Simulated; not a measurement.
Q: AlN (zinc blende, space group No. 216) is relaxed with plane-wave PAW PBE. What lattice parameters of the conventional cell result?

A: a = 4.403 Å.

Q: Is it a metal or does it have a gap at this level?

A: A gap of 3.31 eV, indirect.

Measured, for comparison: gap (eV) 5.34 [temperature not stated; as given in Daiki Deguchi, Kazunori Sato, Hiori Kino et al., Japanese Journal of Applied Physics (2016), arXiv:1512.06930] against 3.31. The calculation is for a static lattice.

Space group F-43m (zinc blende). The cell was relaxed with PBE under the symmetry of its start.

Potentials: the earlier of the program's two PAW sets.
